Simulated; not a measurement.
GeS (Pnma, No. 62) was calculated with r²SCAN-D4 (PAW).

Settings: plane-wave cutoff 560 eV, 16×14×6 k mesh (along the axes of the cell as run), Fermi–Dirac smearing 0.05 eV, scalar-relativistic PAW data made under PBE.

The cell is scaled about its equilibrium volume:

Shape and atoms are relaxed at each volume.

```csv
V (Å³/atom),P (GPa),direct gap at Γ (eV)
20.399,1.12,1.268
20.824,0.52,1.293
21.249,0.01,1.320
21.674,-0.43,1.341
22.099,-0.80,1.367
```

A straight line through the gaps at Γ against ln V gives a volume deformation potential dE_g(Γ)/d ln V of 1.2 eV: the gap at Γ narrows under compression.

Measured, for comparison: band gap 1.65 eV (room temperature, no zero-point or thermal correction, our sources range from 1.58 to 1.65; as tabulated in Setten et al. (2017), arXiv:1709.07349).

Note: the bulk modulus comes from volumes at which shape and atoms were relaxed.

Spin–orbit coupling is not included.
